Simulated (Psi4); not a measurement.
# A workflow on NO2 (SMILES [O]N=O)

Wanted: a geometry optimisation (UB97-3c/def2-mTZVP), then the harmonic vibrations, then a single-point energy (UCCSD(T)/cc-pVTZ) of NO2. 

Program for the calculation: Psi4 1.11.

**The experiment to reproduce.**

NIST CCCBDB quotes, for the gas: dipole moment 0.32 D.

How close the calculation comes is told below.

## (1) The structure to begin with

NO2: 3 atoms, total charge 0, spin state doublet. SMILES: `[O]N=O`. The shape is that of a PBE0-D4/def2-TZVP optimisation. The run starts from this shape.

Bond lengths: O1–N2 1.183 Å, N2–O3 1.183 Å. Angles: O1–N2–O3 134.8°.

## (2) A geometry optimisation at UB97-3c/def2-mTZVP (density fitting) (run 1)

File no2.dat:

```
memory 1600 mb

molecule system {
  0 2
  O
  N 1 r2
  O 2 r3 1 a3

  r2 = 1.182713
  r3 = 1.182717
  a3 = 134.7938
}

set reference uks
set geom_maxiter 60

E, wfn = optimize("b97-3c", return_wfn=True)
print_variables()
```

Launch:

```bash
$ psi4 -n 1 no2.dat no2.out
```

no2.out:

```text
[...]
  Running in cs symmetry.
[...]
  Nuclear repulsion =   65.620561215286727
[...]
  Multiplicity = 2
[...]
  Nalpha       = 12
  Nbeta        = 11
[...]
    Number of basis functions: 67
[...]
   @DF-UKS iter   1:  -204.91538626603892   -3.64777e-02   1.03488e-02 ADIIS/DIIS
[...]
   @DF-UKS iter   9:  -205.00764000305719   -7.38964e-13   4.20841e-09 DIIS
[...]
   @S^2 Observed:                7.524604270E-01
[...]
  @DF-UKS Final Energy:  -205.00764000305719
   => Energetics <=
    Nuclear Repulsion Energy =             64.7162260256696982
    One-Electron Energy =                -408.4640637031618553
    Two-Electron Energy =                 162.5449214757667846
    DFT Exchange-Correlation Energy =     -23.7928679286088460
    Empirical Dispersion Energy =          -0.0118558727229661
    VV10 Nonlocal Energy =                  0.0000000000000000
    Total Energy =                       -205.0076400030571904
  UHF NO Occupations:
  HONO-2 :    8 Ap 1.9996465
  HONO-1 :    9 Ap 1.9994574
[...]
  -Total Gradient:
     Atom            X                  Y                   Z
    ------   -----------------  -----------------  -----------------
       1       -0.000126928756     0.000049955963     0.000000000000
       2        0.000162132821     0.000069032364     0.000000000000
       3       -0.000052177981    -0.000126177593     0.000000000000
[...]
```

Standard output:

```text
Optimizer: Optimization complete!
```

Run time: 23 s. Hardware: 1 thread of Intel Xeon Platinum 8259CL at 2.50GHz (Skylake/Cascade Lake), shared host; peak memory 0.36 GiB.

Step by step:

| step | energy from the first frame kept (eV) | largest force (eV/Å) |
| --- | --- | --- |
| 0 | 0.0000 | 1.4353 |
| 1 | -0.0226 | 0.3549 |
| 2 | -0.0242 | 0.0407 |
| 3 | -0.0243 | 0.0091 |

After the run. Bond lengths: O1–N2 1.200 Å, N2–O3 1.200 Å. Angles: O1–N2–O3 134.1°.

## (3) Vibrational wavenumbers at UB97-3c/def2-mTZVP (density fitting) (run 2)

File no2.in:

```
memory 1.6 GB

molecule {
  0 2
  O      0.208377    -1.096140    -0.001603
  N     -0.273788    -0.007399    -0.150251
  O      0.064355     1.103752     0.151312
}

set {
  reference uks
  t 400.0
  rotational_symmetry_number 2
}

e_tot, wfn = freq("b97-3c", return_wfn=True)
```

Launch:

```bash
$ psi4 -i no2.in -o no2.out -n 1
```

no2.out:

```text
[...]
  Running in cs symmetry.
[...]
  Nuclear repulsion =   64.716250221340573
[...]
  Multiplicity = 2
[...]
  Nalpha       = 12
  Nbeta        = 11
[...]
    Number of basis functions: 67
[...]
   @DF-UKS iter   1:  -204.91798717732397   -1.00671e-01   1.02413e-02 DIIS/ADIIS
[...]
  Running in c1 symmetry.
[...]
   @DF-UKS iter  12:  -205.00764000321479   -1.22213e-12   1.80143e-09 DIIS
[...]
   @S^2 Observed:                7.524604264E-01
[...]
  @DF-UKS Final Energy:  -205.00764000321479
   => Energetics <=
    Nuclear Repulsion Energy =             64.7162395745848755
    One-Electron Energy =                -408.4640902091284715
    Two-Electron Energy =                 162.5449349814048787
    DFT Exchange-Correlation Energy =     -23.7928684671752286
    Empirical Dispersion Energy =          -0.0118558829008183
    VV10 Nonlocal Energy =                  0.0000000000000000
    Total Energy =                       -205.0076400032147887
  UHF NO Occupations:
  HONO-2 :   10  A 1.9996465
  HONO-1 :   11  A 1.9994574
[...]
  -Total Gradient:
     Atom            X                  Y                   Z
    ------   -----------------  -----------------  -----------------
       1       -0.000095329842    -0.000097223676    -0.000000174280
       2        0.000176480816     0.000003458866     0.000000279810
       3       -0.000099579229     0.000093321524    -0.000000134768
[...]
  ==> Harmonic Vibrational Analysis <==
[...]
  Freq [cm^-1]                 747.1730           1347.6242           1679.7921
[...]
  IR activ [km/mol]             4.6209              0.0077             335.1166
[...]
  Total E_0, Enthalpy at 0 [K]                                                         -204.99904086 [Eh]
[...]
  Total H, Enthalpy at  400.00 [K]                                                     -204.99365857 [Eh]
[...]
```

It took 58 s on 1 thread of Intel Xeon Platinum 8259CL at 2.50GHz (Skylake/Cascade Lake), shared host; peak memory 0.35 GiB.

## (4) The energy at UCCSD(T)/cc-pVTZ (run 3)

File calc.py:

```python
import psi4

psi4.set_memory(1600000000)
psi4.set_num_threads(1)
psi4.set_output_file('output.dat', False)

mol = psi4.geometry("""
0 2
O      0.39377546    -2.07140439    -0.00302923
N     -0.51738434    -0.01398208    -0.28393324
O      0.12161332     2.08578899     0.28593824
units bohr
""")

psi4.set_options({
    'basis': 'cc-pVTZ',
    'reference': 'uhf',
    'scf_type': 'pk',
    'freeze_core': 'true',
})

result = psi4.energy('ccsd(t)', molecule=mol)
print(f'total energy {result:.8f} hartree = {result * 27.211386:.5f} eV')
```

Launch:

```bash
$ python calc.py
```

output.dat:

```text
[...]
  Running in cs symmetry.
[...]
  Nuclear repulsion =   64.716250286450475
[...]
  Multiplicity = 2
[...]
  Nalpha       = 12
  Nbeta        = 11
[...]
    Number of basis functions: 90
[...]
   @UHF iter   1:  -203.99993558530724   -5.51755e-01   8.02215e-03 DIIS/ADIIS
[...]
   @UHF iter  17:  -204.10821682853333   -9.94760e-13   3.75243e-09 DIIS
[...]
   @S^2 Observed:                7.710140091E-01
[...]
  @UHF Final Energy:  -204.10821682853333
   => Energetics <=
    Nuclear Repulsion Energy =             64.7162502864504745
    One-Electron Energy =                -407.8401599760385352
    Two-Electron Energy =                 139.0156928610547311
    Total Energy =                       -204.1082168285333296
  UHF NO Occupations:
  HONO-2 :    8 Ap 1.9967325
  HONO-1 :    9 Ap 1.9940092
  HONO-0 :   10 Ap 1.0000000
  LUNO+0 :   11 Ap 0.0059908
  LUNO+1 :   12 Ap 0.0032675
[...]
 Multipole Moments:
 ------------------------------------------------------------------------------------
     Multipole            Electronic (a.u.)      Nuclear  (a.u.)        Total (a.u.)
 ------------------------------------------------------------------------------------
 L = 1.  Multiply by 2.5417464519 to convert [e a0] to [Debye]
 Dipole X            :         -0.2738340            0.0023141           -0.2715199
 Dipole Y            :         -0.0065872            0.0000557           -0.0065315
 Dipole Z            :          0.0000000            0.0000000            0.0000000
 Magnitude           :                                                    0.2715985
[...]
      * MP2 total energy                      = -204.779561068469576
[...]
      * CCSD total energy                     = -204.763960924821617
[...]
      * CCSD(T) total energy                     = -204.800257177005818
```

Standard output:

```text
total energy -204.80025718 hartree = -5572.89885 eV
```

It took 53 s on 1 thread of Intel Xeon Platinum 8259CL at 2.50GHz (Skylake/Cascade Lake), shared host; peak memory 0.52 GiB.

## (5) Outcome

| quantity | value |
| --- | --- |
| run 1, UB97-3c/def2-mTZVP: total energy at the end | -205.00764 Eh |
| run 1, UB97-3c/def2-mTZVP: dipole moment | 0.25 D |
| run 1, UB97-3c/def2-mTZVP: HOMO energy (highest over α and β) | -6.48 eV |
| run 1, UB97-3c/def2-mTZVP: LUMO energy (lowest over α and β) | -5.00 eV |
| run 1, UB97-3c/def2-mTZVP: ⟨S²⟩ | 0.752 |
| run 2, UB97-3c/def2-mTZVP: lowest harmonic wavenumber | 747 cm⁻¹ |
| run 2, UB97-3c/def2-mTZVP: highest harmonic wavenumber | 1680 cm⁻¹ |
| run 2, UB97-3c/def2-mTZVP: zero-point energy | 22.6 kJ/mol |
| run 2, UB97-3c/def2-mTZVP: ideal-gas entropy at 400 K (symmetry number 2 as used) | 60.1 cal/(mol K) |
| run 3, UCCSD(T)/cc-pVTZ: total energy | -204.80026 Eh |
| run 3, UCCSD(T)/cc-pVTZ: HOMO energy (Hartree–Fock orbitals) (highest over α and β) | -13.47 eV |
| run 3, UCCSD(T)/cc-pVTZ: LUMO energy (Hartree–Fock orbitals) (lowest over α and β) | 0.98 eV |
| run 3, UCCSD(T)/cc-pVTZ: correlation energy (3 core orbitals frozen) | -692.0 mEh |
| run 3, UCCSD(T)/cc-pVTZ: (T) correction | -36.30 mEh |
| run 3, UCCSD(T)/cc-pVTZ: ⟨S²⟩ of the reference determinant | 0.771 |
| run 3, UCCSD(T)/cc-pVTZ: T1 diagnostic | 0.035 |

In words: The optimisation (run 1, UB97-3c/def2-mTZVP) took 4 steps and changed the energy by -0.024 eV. At UB97-3c/def2-mTZVP: The measured dipole moment is 0.32 D (NIST CCCBDB); the computed value is 0.07 D (22 %) too low. All 3 modes (run 2, UB97-3c/def2-mTZVP) are real, so the shape is a minimum at this level. The triples (run 3, UCCSD(T)/cc-pVTZ) make up 5.2 % of the correlation energy.
